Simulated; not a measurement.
In DFT-r²SCAN with PAW potentials, MgS in the rock salt structure (Fm-3m) relaxes to a = 5.205 Å. Mg has 6 nearest neighbours from 2.60 Å (octahedral); S has 6 nearest neighbours from 2.60 Å (octahedral). Against the elements it lies at -1.67 eV/atom, with no fitted shifts.

The Kohn–Sham gap is 3.47 eV (indirect). The valence maximum lies at Γ and the conduction minimum at X (3 equivalent valleys). HSE06 on the same cell gives 3.80 eV. Electrons at the band edge weigh 0.30, 0.30, 0.52 mₑ (principal values).

An equation-of-state fit gives a bulk modulus of 798 kbar. The relaxed-ion elastic constants in GPa are C11 = 152, C12 = 43.9, C44 = 60.1. The elastic constants imply a Debye temperature near 588 K. Bader charges are Mg +1.71, S -1.71 e.

Measured, for comparison: a (Å) 5.188 [static lattice; 0 K; as given in Tamar Goldzak, Xiao Wang, Hong-Zhou Ye et al., The Journal of Chemical Physics (2022), arXiv:2208.04865] against 5.205; B₀ (GPa) 81.0 [static lattice; 0 K; as given in Tamar Goldzak, Xiao Wang, Hong-Zhou Ye et al., The Journal of Chemical Physics (2022), arXiv:2208.04865] against 79.8; ΔH_f (eV/atom) -1.79 [room temperature; 298 K; as given in Yubo Zhang, Daniil A. Kitchaev, Julia Yang et al., npj Computational Materials (2018), doi:10.1038/s41524-018-0065-z] against -1.67. The calculation is for a static lattice.

The cell was relaxed with r²SCAN under the symmetry of its start. The references are the lowest solids computed at this level, not always the standard phases.

Potentials: the earlier of the program's two PAW sets. The files were generated under PBE; for other functionals the program regenerates the frozen cores, and for LDA and PBEsol the local potential too.
